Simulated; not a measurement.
**AlPH (quartet): correlated methods under varied settings at scale of all distances = 1.484**

What do other methods and options give for AlPH (quartet) at this geometry, and how long do they take?

The runs use an electronic-structure code, Gaussian basis; the settings change from run to run.

16 further runs of the same task are left out: 11 that didn't finish, 5 set aside as unsound or not needed.

## (1) What is computed

The geometry derives from a PBE0/def2-TZVP stationary point (not a proven minimum). All distances are scaled together.

3 atoms, charge 0, spin multiplicity 4.

Atoms are counted from 1 here; the program's logs count them from 0.

No contacts short enough for the rule that draws bonds.

Geometry (Å):

```xyz
3
AlHP
Al    0.00000   -0.15982    1.83676
P     0.00000    0.07570   -1.69656
H     0.00000    1.95209    2.96666
```

## (2) CCSD on ROHF/6-31G

in.yaml reads:

```yaml
crystal:
  periodic: [false, false, false]
  atoms:
    - {symbol: Al, position_ang: [0.000000, -0.159821, 1.836765]}
    - {symbol: P, position_ang: [0.000000, 0.075697, -1.696564]}
    - {symbol: H, position_ang: [0.000000, 1.952088, 2.966660]}
basis:
  gaussian: {orbitals: 6-31G}
magnetization: {spin_polarized: false, initial_magnetization: 3}
correlation: {method: ccsd, electrons: outside_noble_gas}
scf: {lower_state_search: off}
output: {forces: true}
```

Run with:

```sh
> dft run in.yaml --threads 1 --pin off --events-out ev --progress --plain --max-ram 2393MiB
```

Log, shortened:

```text
Functional definition: HF
  name "HF"
  cite "Fock, Z. Phys. 61, 126 (1930) doi:10.1007/BF01340294"
  parent pbe
[...]
310 factors; integrals over basis functions are off by at most 1.7e-4 eV
[...]
mean field -15866.13536928 eV, -583.0697203682 hartree, gradient 7.8e-6 eV, S^2 3.750000; 0 other end points of the search recorded, 0 dependent functions left out
10 core orbitals not correlated: weight in the atoms' cores, before any rotation towards them, 1.000 or more for the frozen orbitals, at most 0.000 for the correlated occupied ones
reference -15866.13536928 eV, -583.0697203682 hartree; 6, 3 occupied and 12, 15 virtual orbitals, 310 factors
second order -1.30995700 eV of doubles, -0.00598214 eV of singles
cycle   1  -1.75652515 eV  change   -4.4e-1 eV  update   8.5e-2
[...]
cycle  17  -2.10776370 eV  change    1.4e-6 eV  update   1.8e-6
[...]
Total energy: -15868.24313298 eV, -583.1471792556 hartree
Atom 0 at     0.000000    -0.159821     1.836765 Å, force    -0.000000     1.402233     0.825311 eV/Å
Atom 1 at     0.000000     0.075697    -1.696564 Å, force     0.000000     0.017484    -0.041076 eV/Å
Atom 2 at     0.000000     1.952088     2.966660 Å, force     0.000000    -1.419717    -0.784234 eV/Å
Dipole moment:     0.000000    -0.408772    -0.250983 e Å
Checks for a lower state left out: starts, cluster_reference, orbital_swaps, neighbouring_geometries, increment
```

Wall time 0.81 s (1 thread of Intel Xeon Platinum 8259CL at 2.50GHz, shared host).

From the report: correlation -2.1078 eV; T1 0.032; largest double amplitude 0.17.

## (3) BCCD(T) on UHF/6-31G

in.yaml reads:

```yaml
crystal:
  periodic: [false, false, false]
  atoms:
    - {symbol: Al, position_ang: [0.000000, -0.159821, 1.836765]}
    - {symbol: P, position_ang: [0.000000, 0.075697, -1.696564]}
    - {symbol: H, position_ang: [0.000000, 1.952088, 2.966660]}
basis:
  gaussian: {orbitals: 6-31G}
magnetization: {spin_polarized: true, initial_magnetization: 3}
correlation: {method: bccd_t, electrons: valence}
output: {forces: true}
```

The command is unchanged.

Log, shortened:

```text
Functional definition: HF
  name "HF"
  cite "Fock, Z. Phys. 61, 126 (1930) doi:10.1007/BF01340294"
  parent pbe
[...]
310 factors; integrals over basis functions are off by at most 1.7e-4 eV
[...]
mean field -15866.19702802 eV, -583.0719862853 hartree, gradient 8.6e-6 eV, S^2 3.959347; 11 other end points of the search recorded, 0 dependent functions left out
determinant -15866.19702802 eV, -583.0719862853 hartree, with singles and doubles -15868.24005767 eV, -583.1470662399 hartree
determinant -15866.17562153 eV, -583.0711996113 hartree, with singles and doubles -15868.23763081 eV, -583.1469770547 hartree
determinant -15865.32137915 eV, -583.0398067826 hartree, with singles and doubles -15866.86435229 eV, -583.0965099997 hartree
determinant -15865.23535712 eV, -583.0366455313 hartree, with singles and doubles -15866.58797652 eV, -583.0863533776 hartree
[...]
10 core orbitals not correlated: weight in the atoms' cores, before any rotation towards them, 1.000 or more for the frozen orbitals, at most 0.000 for the correlated occupied ones
reference -15866.19702802 eV, -583.0719862853 hartree; 6, 3 occupied and 12, 15 virtual orbitals, 310 factors
second order -1.16740547 eV of doubles, -0.00000000 eV of singles
cycle   1  -2.07869879 eV  change   -3.1e-2 eV  update   2.3e-2
[...]
cycle  19  -2.04468629 eV  change    1.8e-7 eV  update   2.9e-7
perturbative correction -0.02593897 eV, -0.0009532396 hartree
[...]
Total energy: -15868.26765329 eV, -583.1480803603 hartree
Atom 0 at     0.000000    -0.159821     1.836765 Å, force    -0.000000     1.393661     0.789895 eV/Å
Atom 1 at     0.000000     0.075697    -1.696564 Å, force     0.000000     0.013279    -0.016827 eV/Å
Atom 2 at     0.000000     1.952088     2.966660 Å, force     0.000000    -1.406940    -0.773068 eV/Å
Dipole moment:     0.000000    -0.403073    -0.239481 e Å
```

Wall time 3.2 s (1 thread of Intel Xeon Platinum 8259CL at 2.50GHz, shared host).

From the report: ⟨S²⟩ of the determinant 3.959 (pure quartet: 3.75); correlation -2.0706 eV; largest double amplitude 0.17.

## (4) CCSDT(Q) on UHF/6-31G

Edit in.yaml of step 3 so:

```diff
@@ -9,3 +9,3 @@
 magnetization: {spin_polarized: true, initial_magnetization: 3}
-correlation: {method: bccd_t, electrons: valence}
-output: {forces: true}
+correlation: {method: ccsdt_q, electrons: outside_noble_gas}
+accuracy: high
```

Launched as before.

Log, shortened:

```text
Functional definition: HF
  name "HF"
  cite "Fock, Z. Phys. 61, 126 (1930) doi:10.1007/BF01340294"
  parent pbe
[...]
557 factors; integrals over basis functions are off by at most 4.0e-9 eV
[...]
mean field -15866.19706235 eV, -583.0719875468 hartree, gradient 3.6e-8 eV, S^2 3.959355; 11 other end points of the search recorded, 0 dependent functions left out
determinant -15866.19706235 eV, -583.0719875468 hartree, with singles and doubles -15868.24010471 eV, -583.1470679687 hartree
determinant -15866.17567327 eV, -583.0712015127 hartree, with singles and doubles -15868.23767422 eV, -583.1469786497 hartree
determinant -15865.32143204 eV, -583.0398087262 hartree, with singles and doubles -15866.86437763 eV, -583.0965109311 hartree
determinant -15865.23540467 eV, -583.0366472788 hartree, with singles and doubles -15866.58802704 eV, -583.0863552340 hartree
[...]
determinant -15866.17567327 eV, -583.0712015127 hartree, with singles and doubles -15868.24057178 eV, -583.1470851330 hartree
determinant -15866.17071038 eV, -583.0710191297 hartree, with singles and doubles -15868.24159841 eV, -583.1471228612 hartree
determinant -15866.17071038 eV, -583.0710191297 hartree, with singles and doubles -15868.24313238 eV, -583.1471792333 hartree
10 core orbitals not correlated: weight in the atoms' cores, before any rotation towards them, 1.000 or more for the frozen orbitals, at most 0.000 for the correlated occupied ones
reference -15866.19706235 eV, -583.0719875468 hartree; 6, 3 occupied and 12, 15 virtual orbitals, 557 factors
second order -1.16743360 eV of doubles, -0.00000000 eV of singles
cycle   1  -1.57171347 eV  change   -4.0e-1 eV  update   8.6e-2
[...]
cycle  40  -2.08435956 eV  change   3.4e-11 eV  update  8.2e-10
perturbative correction -0.00138732 eV, -0.0000509830 hartree
Total energy: -15868.28280923 eV, -583.1486373310 hartree
```

Run time: 7.5 s. Hardware: 1 thread of Intel Xeon Platinum 8259CL at 2.50GHz, shared host.

From the report: ⟨S²⟩ of the determinant 3.959 (pure quartet: 3.75); correlation -2.0857 eV; T1 0.055; largest double amplitude 0.18.

## (5) BCCD on ROHF/6-31G

Edit in.yaml of step 4 so:

```diff
@@ -8,4 +8,4 @@
   gaussian: {orbitals: 6-31G}
-magnetization: {spin_polarized: true, initial_magnetization: 3}
-correlation: {method: ccsdt_q, electrons: outside_noble_gas}
-accuracy: high
+magnetization: {spin_polarized: false, initial_magnetization: 3}
+correlation: {method: bccd, electrons: all, diis_vectors: 2}
+scf: {lower_state_search: full}
```

Launched as before.

Log, shortened:

```text
Functional definition: HF
  name "HF"
  cite "Fock, Z. Phys. 61, 126 (1930) doi:10.1007/BF01340294"
  parent pbe
[...]
310 factors; integrals over basis functions are off by at most 1.7e-4 eV
[...]
mean field -15866.13536928 eV, -583.0697203682 hartree, gradient 7.8e-6 eV, S^2 3.750000; 16 other end points of the search recorded, 0 dependent functions left out
[...]
determinant -15866.13536928 eV, -583.0697203682 hartree, with singles and doubles -15868.41014782 eV, -583.1533169377 hartree
determinant -15864.62029273 eV, -583.0140423320 hartree, with singles and doubles -15867.55739786 eV, -583.1219789548 hartree
determinant -15864.58983368 eV, -583.0129229824 hartree, with singles and doubles -15868.36231591 eV, -583.1515591475 hartree
determinant -15863.63401733 eV, -582.9777973796 hartree, with singles and doubles -15866.31365396 eV, -583.0762722094 hartree
determinant -15862.79065783 eV, -582.9468044896 hartree, with singles and doubles -15864.93339386 eV, -583.0255485863 hartree
determinant -15862.65632414 eV, -582.9418678176 hartree, with singles and doubles -15864.76511229 eV, -583.0193643526 hartree
determinant -15866.13536928 eV, -583.0697203682 hartree, with singles and doubles -15868.41163720 eV, -583.1533716715 hartree
determinant -15864.58983368 eV, -583.0129229824 hartree, with singles and doubles -15868.37073862 eV, -583.1518686764 hartree
reference -15866.13536928 eV, -583.0697203682 hartree; 16, 13 occupied and 12, 15 virtual orbitals, 310 factors
second order -1.49129072 eV of doubles, -0.00617483 eV of singles
cycle   1  -2.28150344 eV  change   -5.2e-3 eV  update   1.1e-2
[...]
cycle  11  -2.27466878 eV  change    9.7e-6 eV  update   2.3e-5
Total energy: -15868.41003805 eV, -583.1533129039 hartree
```

Wall time 6.5 s (1 thread of Intel Xeon Platinum 8259CL at 2.50GHz, shared host).

From the report: correlation -2.2747 eV; largest double amplitude 0.17.

## (6) CISDT/6-31G

Edit in.yaml of step 5 so:

```diff
@@ -9,3 +9,3 @@
 magnetization: {spin_polarized: false, initial_magnetization: 3}
-correlation: {method: bccd, electrons: all, diis_vectors: 2}
-scf: {lower_state_search: full}
+correlation: {active_space: {ras: {orbitals: [3, 3, 12], electrons: 9, max_holes: 3, max_particles: 3}, fixed_orbitals: true}}
+scf: {lower_state_search: light}
```

Launched as before.

Log:

```text
Functional definition: HF
  name "HF"
  cite "Fock, Z. Phys. 61, 126 (1930) doi:10.1007/BF01340294"
  parent pbe
  exchange = exact_x
  correlation = 0
310 factors; integrals over basis functions are off by at most 1.7e-4 eV
mean field evaluation 1: about -15864.6997 eV, gradient 7.5e0 eV
mean field evaluation 2: about -15864.7004 eV, gradient 7.5e0 eV
mean field evaluation 4: about -15866.1017 eV, gradient 1.5e0 eV
mean field evaluation 8: about -15866.1350 eV, gradient 1.0e-1 eV
mean field evaluation 16: about -15864.6149 eV, gradient 5.4e-1 eV
mean field evaluation 32: about -15863.6340 eV, gradient 1.8e-6 eV
mean field evaluation 64: about -15862.9863 eV, gradient 5.4e0 eV
mean field -15866.13536928 eV, -583.0697203682 hartree, gradient 7.8e-6 eV, S^2 3.750000; 8 other end points of the search recorded, 0 dependent functions left out
reference -15866.13536928 eV, -583.0697203682 hartree; 16, 13 occupied and 12, 15 virtual orbitals, 310 factors
state -15868.16549202 eV, -583.1443260027 hartree
Total energy: -15868.16549202 eV, -583.1443260027 hartree
```

Wall time 8 s (1 thread of Intel Xeon Platinum 8259CL at 2.50GHz, shared host).

From the report: 123,242 determinants.

## (7) CASSCF(7,5)/6-31G

Edit in.yaml of step 6 so:

```diff
@@ -9,3 +9,3 @@
 magnetization: {spin_polarized: false, initial_magnetization: 3}
-correlation: {active_space: {ras: {orbitals: [3, 3, 12], electrons: 9, max_holes: 3, max_particles: 3}, fixed_orbitals: true}}
-scf: {lower_state_search: light}
+correlation: {active_space: {window: {electrons: 7, orbitals: 5}, states: [{multiplicity: 4, weights: [1, 1, 1]}]}}
+output: {forces: true}
```

The command is unchanged.

Log, shortened:

```text
Functional definition: HF
  name "HF"
  cite "Fock, Z. Phys. 61, 126 (1930) doi:10.1007/BF01340294"
  parent pbe
[...]
546 factors; integrals over basis functions are off by at most 8.7e-8 eV
[...]
mean field -15866.13540988 eV, -583.0697218601 hartree, gradient 8.9e-6 eV, S^2 3.750000; 8 other end points of the search recorded, 0 dependent functions left out
reference -15866.13540988 eV, -583.0697218601 hartree; 16, 13 occupied and 12, 15 virtual orbitals, 546 factors
state -15864.49937638 eV, -583.0095987381 hartree
state -15863.58550185 eV, -582.9760144685 hartree
state -15863.56420989 eV, -582.9752320033 hartree
the orbitals are reached from a further start. From the first start the search ends at -15863.74169261 eV, -582.9817543732 hartree
[...]
Total energy: -15863.88302937 eV, -582.9869484033 hartree
Atom 0 at     0.000000    -0.159821     1.836765 Å, force     0.000000    -0.200904    -1.433671 eV/Å
Atom 1 at     0.000000     0.075697    -1.696564 Å, force    -0.000000    -0.048417     1.372315 eV/Å
Atom 2 at     0.000000     1.952088     2.966660 Å, force    -0.000000     0.249322     0.061356 eV/Å
Dipole moment:    -0.000000    -0.064585     1.793481 e Å
```

Run time: 2.4 s. Hardware: 1 thread of Intel Xeon Platinum 8259CL at 2.50GHz, shared host.

From the report: 10 determinants; active occupations (of the averaged states) 2.00, 1.33, 1.33, 1.33, 1.00.

## (8) MRCISD+Q(7,7)/6-31G

Edit in.yaml of step 7 so:

```diff
@@ -9,3 +9,2 @@
 magnetization: {spin_polarized: false, initial_magnetization: 3}
-correlation: {active_space: {window: {electrons: 7, orbitals: 5}, states: [{multiplicity: 4, weights: [1, 1, 1]}]}}
-output: {forces: true}
+correlation: {method: fic_mrcisd_q, electrons: outside_noble_gas, active_space: {window: {electrons: 7, orbitals: 7}}}
```

Launched as before.

Log, shortened:

```text
Functional definition: HF
  name "HF"
  cite "Fock, Z. Phys. 61, 126 (1930) doi:10.1007/BF01340294"
  parent pbe
[...]
310 factors; integrals over basis functions are off by at most 1.7e-4 eV
[...]
mean field -15866.13536928 eV, -583.0697203682 hartree, gradient 7.8e-6 eV, S^2 3.750000; 8 other end points of the search recorded, 0 dependent functions left out
reference -15866.13536928 eV, -583.0697203682 hartree; 16, 13 occupied and 12, 15 virtual orbitals, 310 factors
state -15867.26409404 eV, -583.1112002383 hartree
contracted CI cycle   1: correlation 0.00000000 eV, 0.0000000000 hartree, residual 5.38e0 eV
contracted CI cycle   2: correlation -0.88912980 eV, -0.0326749176 hartree, residual 1.50e0 eV
contracted CI cycle   3: correlation -0.95931021 eV, -0.0352540001 hartree, residual 6.81e-1 eV
contracted CI cycle   4: correlation -0.97137571 eV, -0.0356973988 hartree, residual 2.63e-1 eV
[...]
contracted CI cycle   6: correlation -1.38783488 eV, -0.0510019912 hartree, residual 2.91e-2 eV
contracted CI cycle   7: correlation -1.38787063 eV, -0.0510033047 hartree, residual 1.12e-2 eV
contracted CI cycle   8: correlation -1.38787589 eV, -0.0510034983 hartree, residual 5.06e-3 eV
contracted CI cycle   9: correlation -1.38787705 eV, -0.0510035407 hartree, residual 2.24e-3 eV
contracted CI cycle  10: correlation -1.38787727 eV, -0.0510035488 hartree, residual 1.00e-3 eV
state -15866.80904733 eV, -583.0944775800 hartree; corrected -15868.30461552 eV, -583.1494386973 hartree
state -15866.80904733 eV, -583.0944775800 hartree; corrected -15868.30461552 eV, -583.1494386973 hartree
the orbitals are reached from a further start. From the first start the search ends at -15867.26408106 eV, -583.1111997612 hartree
WARN: the results are in doubt because another end's mean lies 0.455 eV lower, and its corrected mean 0.026 eV higher
Total energy: -15868.30461552 eV, -583.1494386973 hartree
In doubt: another end's mean lies 0.455 eV lower, and its corrected mean 0.026 eV higher
```

Wall time 7.5 s (1 thread of Intel Xeon Platinum 8259CL at 2.50GHz, shared host).

From the report: 220 determinants; active occupations 2.00, 1.91, 1.00, 1.00, 1.00, 0.05, 0.04. Mind the lines of doubt at the end of the log.

## (9) CCSD on ROHF/STO-3G

in.yaml reads:

```yaml
crystal:
  periodic: [false, false, false]
  atoms:
    - {symbol: Al, position_ang: [0.000000, -0.159821, 1.836765]}
    - {symbol: P, position_ang: [0.000000, 0.075697, -1.696564]}
    - {symbol: H, position_ang: [0.000000, 1.952088, 2.966660]}
basis:
  gaussian: {orbitals: STO-3G}
magnetization: {spin_polarized: false, initial_magnetization: 3}
correlation: {method: ccsd, electrons: outside_noble_gas}
output: {forces: true}
```

The command is unchanged.

Log, shortened:

```text
Functional definition: HF
  name "HF"
  cite "Fock, Z. Phys. 61, 126 (1930) doi:10.1007/BF01340294"
  parent pbe
[...]
193 factors; integrals over basis functions are off by at most 5.3e-5 eV
[...]
mean field -15680.56150437 eV, -576.2500066191 hartree, gradient 9.8e-7 eV, S^2 3.750000; 0 other end points of the search recorded, 0 dependent functions left out
[...]
10 core orbitals not correlated: weight in the atoms' cores, before any rotation towards them, 1.000 or more for the frozen orbitals, at most 0.000 for the correlated occupied ones
reference -15680.56150437 eV, -576.2500066191 hartree; 6, 3 occupied and 3, 6 virtual orbitals, 193 factors
second order -1.06593122 eV of doubles, -0.00143915 eV of singles
cycle   1  -1.41336168 eV  change   -3.5e-1 eV  update   9.3e-2
[...]
cycle  15  -1.76773633 eV  change   -8.4e-7 eV  update   2.2e-6
[...]
Total energy: -15682.32924070 eV, -576.3149697311 hartree
Atom 0 at     0.000000    -0.159821     1.836765 Å, force    -0.000000     3.463204     1.782723 eV/Å
Atom 1 at     0.000000     0.075697    -1.696564 Å, force    -0.000000     0.002263     0.084558 eV/Å
Atom 2 at     0.000000     1.952088     2.966660 Å, force     0.000000    -3.465467    -1.867281 eV/Å
Dipole moment:     0.000000    -0.600073    -0.349131 e Å
```

Wall time 0.63 s (1 thread of Intel Xeon Platinum 8259CL at 2.50GHz, shared host).

From the report: correlation -1.7677 eV; T1 0.031; largest double amplitude 0.24.

## (10) MP2 on UHF/cc-pVDZ

in.yaml reads:

```yaml
crystal:
  periodic: [false, false, false]
  atoms:
    - {symbol: Al, position_ang: [0.000000, -0.159821, 1.836765]}
    - {symbol: P, position_ang: [0.000000, 0.075697, -1.696564]}
    - {symbol: H, position_ang: [0.000000, 1.952088, 2.966660]}
basis:
  gaussian: {orbitals: cc-pVDZ}
magnetization: {spin_polarized: true, initial_magnetization: 3}
hamiltonian: {pseudopotentials: {relativity: none}}
correlation: {method: mp2, electrons: outside_noble_gas}
scf: {lower_state_search: off}
```

Same command.

Log, shortened:

```text
Functional definition: HF
  name "HF"
  cite "Fock, Z. Phys. 61, 126 (1930) doi:10.1007/BF01340294"
  parent pbe
[...]
416 factors; integrals over basis functions are off by at most 9.3e-4 eV
[...]
mean field -15867.38955304 eV, -583.1158107714 hartree, gradient 6.0e-6 eV, S^2 3.928456; 0 other end points of the search recorded, 0 dependent functions left out
10 core orbitals not correlated: weight in the atoms' cores, before any rotation towards them, 1.000 or more for the frozen orbitals, at most 0.000 for the correlated occupied ones
reference -15867.38955304 eV, -583.1158107714 hartree; 6, 3 occupied and 25, 28 virtual orbitals, 416 factors
second order -3.10273462 eV of doubles, -0.00000000 eV of singles
Total energy: -15870.49228767 eV, -583.2298341658 hartree
Checks for a lower state left out: stability, starts, cluster_reference, orbital_swaps, neighbouring_geometries, increment
```

Wall time 0.42 s (1 thread of Intel Xeon Platinum 8259CL at 2.50GHz, shared host).

From the report: ⟨S²⟩ of the determinant 3.928 (pure quartet: 3.75).

## (11) The runs in one table

Where basis and cores are those of an earlier FCI/6-31G run (-15868.2836 eV), and the state is the same kind, the miss against it is given. † marks a result that the program doubts.

| level | correlated | functions | energy (eV) | from FCI (meV) | time |
| --- | --- | --- | --- | --- | --- |
| CCSD on ROHF/6-31G | outside noble gas | 28 | -15868.2431 | 40.4 | 0.81 s |
| BCCD(T) on UHF/6-31G | valence | 28 | -15868.2677 | 15.9 | 3.2 s |
| CCSDT(Q) on UHF/6-31G | outside noble gas | 28 | -15868.2828 | 0.7 | 7.5 s |
| BCCD on ROHF/6-31G | all | 28 | -15868.4100 |  | 6.5 s |
| CISDT/6-31G | outside noble gas | 28 | -15868.1655 | 118.1 | 8 s |
| CASSCF(7,5)/6-31G (mean of several states) |  | 28 | -15863.8830 |  | 2.4 s |
| MRCISD+Q(7,7)/6-31G † | outside noble gas | 28 | -15868.3046 | -21.1 | 7.5 s |
| CCSD on ROHF/STO-3G | outside noble gas | 19 | -15682.3292 |  | 0.63 s |
| MP2 on UHF/cc-pVDZ | outside noble gas | 41 | -15870.4923 |  | 0.42 s |

## (12) Results

| quantity | value |
| --- | --- |
| runs | 9 |
| quickest | MP2 on UHF/cc-pVDZ, 0.42 s |
| slowest | CISDT/6-31G, 8 s |

In words: Total energies in different bases, with other cores or another treatment of relativity can't be set against each other. CISDT/6-31G took 19 times as long as MP2 on UHF/cc-pVDZ; the jobs differ in more than the method. Among the correlated runs with a miss given, it spans -21 to +118 meV.
